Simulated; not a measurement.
# NH (quintet): one geometry, many settings

What do other methods and options give for NH (quintet) at this geometry, and how long do they take?

Program: an electronic-structure code, Gaussian basis. Level of theory: the settings change from run to run. These are calculated values, not measurements.

21 further runs of the same task are left out: 9 that didn't finish, 12 set aside as unsound or not needed.

### 1 The system

The geometry is a PBE0/def2-TZVP stationary point (not a proven minimum) of the parent state, kept for this charge and spin.

2 atoms, charge 0, spin multiplicity 5.

Atoms are counted from 1 here; the program's logs count them from 0.

Bond lengths: N1–H2 1.040 Å.

### 2 MRCISD+Q(relaxed)(4,5)/aug-cc-pVDZ

File in.yaml:

```yaml
crystal:
  periodic: [false, false, false]
  atoms:
    - {symbol: N, position_ang: [0.000000, 0.000000, 0.000000]}
    - {symbol: H, position_ang: [0.000000, 0.000000, 1.039652]}
basis:
  gaussian: {orbitals: aug-cc-pVDZ, point_charges: [{charge: -1.00, position_ang: [4.283, -0.019, -0.358]}]}
magnetization: {spin_polarized: false, initial_magnetization: 4}
correlation: {method: fic_mrcisd_q_relaxed, electrons: all, active_space: {window: {electrons: 4, orbitals: 5}}}
accuracy: high
```

Launch:

```console
> dft run in.yaml --threads 1 --pin off --events-out ev --progress --plain --max-ram 2393MiB
```

Standard output, cut to the lines that bear on the results:

```text
Functional definition: HF
  name "HF"
  cite "Fock, Z. Phys. 61, 126 (1930) doi:10.1007/BF01340294"
  parent pbe
[...]
539 factors; integrals over basis functions are off by at most 3.3e-9 eV
[...]
mean field -1488.66561369 eV, -54.7074522492 hartree, gradient 1.8e-8 eV, S^2 6.000000; 0 other end points of the search recorded, 0 dependent functions left out
reference -1488.66561369 eV, -54.7074522492 hartree; 6, 2 occupied and 26, 30 virtual orbitals, 539 factors
state -1488.66561369 eV, -54.7074522493 hartree
contracted CI cycle   1: correlation 0.00000000 eV, 0.0000000000 hartree, residual 1.59e1 eV
contracted CI cycle   2: correlation -2.61622532 eV, -0.0961445071 hartree, residual 2.04e0 eV
contracted CI cycle   3: correlation -2.68210496 eV, -0.0985655393 hartree, residual 7.69e-1 eV
contracted CI cycle   4: correlation -2.69146356 eV, -0.0989094615 hartree, residual 3.13e-1 eV
contracted CI cycle   5: correlation -2.69318200 eV, -0.0989726130 hartree, residual 1.18e-1 eV
contracted CI cycle   6: correlation -2.69343050 eV, -0.0989817451 hartree, residual 4.26e-2 eV
contracted CI cycle   7: correlation -2.69345835 eV, -0.0989827686 hartree, residual 1.49e-2 eV
contracted CI cycle   8: correlation -2.69346096 eV, -0.0989828645 hartree, residual 3.75e-3 eV
contracted CI cycle   9: correlation -2.69346118 eV, -0.0989828727 hartree, residual 1.20e-3 eV
contracted CI cycle  10: correlation -2.69346120 eV, -0.0989828733 hartree, residual 3.87e-4 eV
contracted CI cycle  11: correlation -2.69346120 eV, -0.0989828734 hartree, residual 1.01e-4 eV
contracted CI cycle  12: correlation -2.69346120 eV, -0.0989828734 hartree, residual 2.95e-5 eV
contracted CI cycle  13: correlation -2.69346120 eV, -0.0989828734 hartree, residual 1.01e-5 eV
contracted CI cycle  14: correlation -2.69346120 eV, -0.0989828734 hartree, residual 3.35e-6 eV
contracted CI cycle  15: correlation -2.69346120 eV, -0.0989828734 hartree, residual 1.07e-6 eV
state -1488.66561369 eV, -54.7074522493 hartree; corrected -1491.47689489 eV, -54.8107649278 hartree
WARN: 1 active orbitals are nearly empty or full. The corrections depend on them more than the energy does, and are more stable in an active space without them
Total energy: -1491.47689489 eV, -54.8107649278 hartree
```

It took 0.75 s on 1 thread of Arm Neoverse V2, shared host.

From the report: 5 determinants; active occupations 1.00, 1.00, 1.00, 1.00, 0.00. The report marks this result as in doubt.

### 3 MRCISD+Q(4,9)/def2-mTZVP

File in.yaml:

```yaml
crystal:
  periodic: [false, false, false]
  atoms:
    - {symbol: N, position_ang: [0.000000, 0.000000, 0.000000]}
    - {symbol: H, position_ang: [0.000000, 0.000000, 1.039652]}
basis:
  gaussian: {orbitals: def2-mTZVP}
magnetization: {spin_polarized: false, initial_magnetization: 4}
correlation: {method: fic_mrcisd_q, electrons: valence, active_space: {window: {electrons: 4, orbitals: 9}}}
accuracy: high
```

Launched as before.

Standard output, cut to the lines that bear on the results:

```text
Functional definition: HF
  name "HF"
  cite "Fock, Z. Phys. 61, 126 (1930) doi:10.1007/BF01340294"
  parent pbe
[...]
326 factors; integrals over basis functions are off by at most 7.9e-9 eV
[...]
mean field -1488.13746514 eV, -54.6880431480 hartree, gradient 2.0e-8 eV, S^2 6.000000; 0 other end points of the search recorded, 0 dependent functions left out
reference -1488.13746514 eV, -54.6880431480 hartree; 6, 2 occupied and 16, 20 virtual orbitals, 326 factors
state -1488.55453867 eV, -54.7033703177 hartree
contracted CI cycle   1: correlation 0.00000000 eV, 0.0000000000 hartree, residual 1.44e1 eV
contracted CI cycle   2: correlation -2.10888755 eV, -0.0775001879 hartree, residual 3.17e0 eV
contracted CI cycle   3: correlation -2.23309510 eV, -0.0820647313 hartree, residual 1.21e0 eV
contracted CI cycle   4: correlation -2.25481197 eV, -0.0828628114 hartree, residual 4.77e-1 eV
[...]
contracted CI cycle   7: correlation -2.25822623 eV, -0.0829882831 hartree, residual 2.63e-2 eV
contracted CI cycle   8: correlation -2.25823495 eV, -0.0829886036 hartree, residual 9.61e-3 eV
contracted CI cycle   9: correlation -2.25823602 eV, -0.0829886430 hartree, residual 3.41e-3 eV
contracted CI cycle  10: correlation -2.25823616 eV, -0.0829886482 hartree, residual 1.20e-3 eV
contracted CI cycle  11: correlation -2.25823618 eV, -0.0829886489 hartree, residual 3.94e-4 eV
contracted CI cycle  12: correlation -2.25823618 eV, -0.0829886489 hartree, residual 1.30e-4 eV
contracted CI cycle  13: correlation -2.25823618 eV, -0.0829886489 hartree, residual 3.94e-5 eV
contracted CI cycle  14: correlation -2.25823618 eV, -0.0829886489 hartree, residual 1.30e-5 eV
contracted CI cycle  15: correlation -2.25823618 eV, -0.0829886489 hartree, residual 3.85e-6 eV
state -1488.55453867 eV, -54.7033703177 hartree; corrected -1490.88891276 eV, -54.7891569830 hartree
Total energy: -1490.88891276 eV, -54.7891569830 hartree
```

Wall time 2.6 s (1 thread of Arm Neoverse V2, shared host); peak memory 0.3 GiB.

From the report: 66 determinants; active occupations 1.00, 1.00, 1.00, 1.00, 0.00, 0.00, 0.00, 0.00, 0.00.

### 4 CCSDT on ROHF/aug-cc-pVDZ

File in.yaml:

```yaml
crystal:
  periodic: [false, false, false]
  atoms:
    - {symbol: N, position_ang: [0.000000, 0.000000, 0.000000]}
    - {symbol: H, position_ang: [0.000000, 0.000000, 1.039652]}
basis:
  gaussian: {orbitals: aug-cc-pVDZ}
magnetization: {spin_polarized: false, initial_magnetization: 4}
correlation: {method: ccsdt, electrons: valence, diis_vectors: 2}
```

Same command.

Standard output, cut to the lines that bear on the results:

```text
Functional definition: HF
  name "HF"
  cite "Fock, Z. Phys. 61, 126 (1930) doi:10.1007/BF01340294"
  parent pbe
[...]
510 factors; integrals over basis functions are off by at most 1.1e-7 eV
[...]
mean field -1488.34366259 eV, -54.6956207646 hartree, gradient 1.9e-6 eV, S^2 6.000000; 2 other end points of the search recorded, 0 dependent functions left out
determinant -1488.34366259 eV, -54.6956207646 hartree, with singles and doubles -1491.02475761 eV, -54.7941491892 hartree
determinant -1485.86542671 eV, -54.6045472757 hartree, with singles and doubles -1488.41241035 eV, -54.6981471984 hartree
determinant -1485.56008362 eV, -54.5933261241 hartree, with singles and doubles -1488.02894658 eV, -54.6840551644 hartree
1 core orbitals not correlated: weight in the atoms' cores, before any rotation towards them, 1.000 or more for the frozen orbitals, at most 0.000 for the correlated occupied ones
reference -1488.34366259 eV, -54.6956207646 hartree; 5, 1 occupied and 26, 30 virtual orbitals, 510 factors
second order -2.15791504 eV of doubles, -0.05432040 eV of singles
cycle   1  -2.57381911 eV  change   -3.6e-1 eV  update   4.4e-2
[...]
cycle  20  -2.78208355 eV  change   -3.2e-7 eV  update   3.9e-7
Total energy: -1491.12574614 eV, -54.7978604493 hartree
```

It took 1.9 s on 1 thread of Arm Neoverse V2, shared host.

From the report: correlation -2.7821 eV; T1 0.026; largest double amplitude 0.04.

### 5 BCCD/cc-pVTZ-DK

File in.yaml:

```yaml
crystal:
  periodic: [false, false, false]
  atoms:
    - {symbol: N, position_ang: [0.000000, 0.000000, 0.000000]}
    - {symbol: H, position_ang: [0.000000, 0.000000, 1.039652]}
basis:
  gaussian: {orbitals: cc-pVTZ-DK}
magnetization: {spin_polarized: true, initial_magnetization: 4}
hamiltonian: {xc: {name: B3LYP}}
correlation: {method: bccd, electrons: outside_noble_gas}
scf: {omitted_lower_state_checks: [cluster_reference]}
output: {forces: true}
```

Launched as before.

Standard output, cut to the lines that bear on the results:

```text
Functional definition: B3LYP
  name "B3LYP"
  cite "Stephens, Devlin, Chabalowski & Frisch, J. Phys. Chem. 98, 11623 (1994) doi:10.1021/j100096a001"
  cite "Becke, Phys. Rev. A 38, 3098 (1988) doi:10.1103/PhysRevA.38.3098"
  cite "Lee, Yang & Parr, Phys. Rev. B 37, 785 (1988) doi:10.1103/PhysRevB.37.785"
  cite "Vosko, Wilk & Nusair, Can. J. Phys. 58, 1200 (1980) doi:10.1139/p80-159"
[...]
257 factors; integrals over basis functions are off by at most 1.0e-3 eV
[...]
a density is far from that of the atoms, so the factors are made again for it
267 factors; integrals over basis functions are off by at most 1.0e-3 eV
[...]
mean field -1494.82143112 eV, -54.9336743672 hartree, gradient 3.3e-6 eV, S^2 6.001883; 1 other end points of the search recorded, 0 dependent functions left out
1 core orbitals not correlated: weight in the atoms' cores, before any rotation towards them, 1.000 or more for the frozen orbitals, at most 0.000 for the correlated occupied ones
reference -1488.89071124 eV, -54.7157244315 hartree; 5, 1 occupied and 38, 42 virtual orbitals, 267 factors
second order -2.86824354 eV of doubles, -0.09556018 eV of singles
cycle   1  -3.26792011 eV  change   -3.0e-1 eV  update   2.8e-2
[...]
cycle   9  -3.35146169 eV  change   -2.9e-6 eV  update   2.8e-6
[...]
Total energy: -1492.24217292 eV, -54.8388883769 hartree
Relativity: scalar
Atom 0 at     0.000000     0.000000     0.000000 Å, force    -0.000000     0.000000    -9.998433 eV/Å
Atom 1 at     0.000000     0.000000     1.039652 Å, force     0.000000    -0.000000     9.998433 eV/Å
Dipole moment:    -0.000000    -0.000000    -0.750583 e Å
Checks for a lower state left out: cluster_reference
```

It took 2.2 s on 1 thread of Arm Neoverse V2, shared host.

From the report: ⟨S²⟩ of the determinant 6.002 (pure quintet: 6.00); correlation -3.3515 eV; largest double amplitude 0.04.

### 6 CCSDT(Q)/B on ROHF/def2-SVPD

File in.yaml:

```yaml
crystal:
  periodic: [false, false, false]
  atoms:
    - {symbol: N, position_ang: [0.000000, 0.000000, 0.000000]}
    - {symbol: H, position_ang: [0.000000, 0.000000, 1.039652]}
basis:
  gaussian: {orbitals: def2-SVPD}
magnetization: {spin_polarized: false, initial_magnetization: 4}
correlation: {method: ccsdt_q_b, electrons: valence}
accuracy: high
output: {forces: true}
```

Launched as before.

Standard output, cut to the lines that bear on the results:

```text
Functional definition: HF
  name "HF"
  cite "Fock, Z. Phys. 61, 126 (1930) doi:10.1007/BF01340294"
  parent pbe
[...]
504 factors; integrals over basis functions are off by at most 3.4e-9 eV
[...]
mean field -1486.34900172 eV, -54.6223183295 hartree, gradient 4.9e-8 eV, S^2 6.000000; 1 other end points of the search recorded, 0 dependent functions left out
determinant -1486.34900172 eV, -54.6223183295 hartree, with singles and doubles -1489.09828663 eV, -54.7233526864 hartree
determinant -1483.29554764 eV, -54.5101059618 hartree, with singles and doubles -1485.88946546 eV, -54.6054306835 hartree
1 core orbitals not correlated: weight in the atoms' cores, before any rotation towards them, 1.000 or more for the frozen orbitals, at most 0.000 for the correlated occupied ones
reference -1486.34900172 eV, -54.6223183295 hartree; 5, 1 occupied and 22, 26 virtual orbitals, 504 factors
second order -2.21473075 eV of doubles, -0.06713214 eV of singles
cycle   1  -2.64003335 eV  change   -3.6e-1 eV  update   4.2e-2
[...]
cycle  20  -2.83159674 eV  change   6.6e-11 eV  update  3.4e-10
perturbative correction -0.00118056 eV, -0.0000433847 hartree
[...]
Total energy: -1489.18177901 eV, -54.7264209751 hartree
Atom 0 at     0.000000     0.000000     0.000000 Å, force     0.000000    -0.000000   -10.044923 eV/Å
Atom 1 at     0.000000     0.000000     1.039652 Å, force    -0.000000     0.000000    10.044923 eV/Å
Dipole moment:     0.000000     0.000000    -0.694509 e Å
```

Wall time 14 s (1 thread of Arm Neoverse V2, shared host); peak memory 0.32 GiB.

From the report: correlation -2.8328 eV; T1 0.024; largest double amplitude 0.04.

### 7 The runs in one table

Where basis and cores are those of an earlier FCI/aug-cc-pVDZ run (-1491.1263 eV), and the state is the same kind, the miss against it is given. † marks a result that the program doubts.

```
                                                       level         correlated  functions  energy (eV)  from FCI (meV)    time
MRCISD+Q(relaxed)(4,5)/aug-cc-pVDZ (beside a point charge) †                all         32   -1491.4769                  0.75 s
                                    MRCISD+Q(4,9)/def2-mTZVP            valence         22   -1490.8889                   2.6 s
                                   CCSDT on ROHF/aug-cc-pVDZ            valence         32   -1491.1257             0.6   1.9 s
                         BCCD/cc-pVTZ-DK (on B3LYP orbitals)  outside noble gas         44   -1492.2422                   2.2 s
                                CCSDT(Q)/B on ROHF/def2-SVPD            valence         28   -1489.1818                    14 s
```

### 8 Results

| quantity | value |
| --- | --- |
| runs | 5 |
| quickest | MRCISD+Q(relaxed)(4,5)/aug-cc-pVDZ (beside a point charge) †, 0.75 s |
| slowest | CCSDT(Q)/B on ROHF/def2-SVPD, 14 s |

**Reading.** Total energies in different bases, with other cores or another treatment of relativity can't be set against each other. CCSDT(Q)/B on ROHF/def2-SVPD took 19 times as long as MRCISD+Q(relaxed)(4,5)/aug-cc-pVDZ (beside a point charge) †; the jobs differ in more than the method.
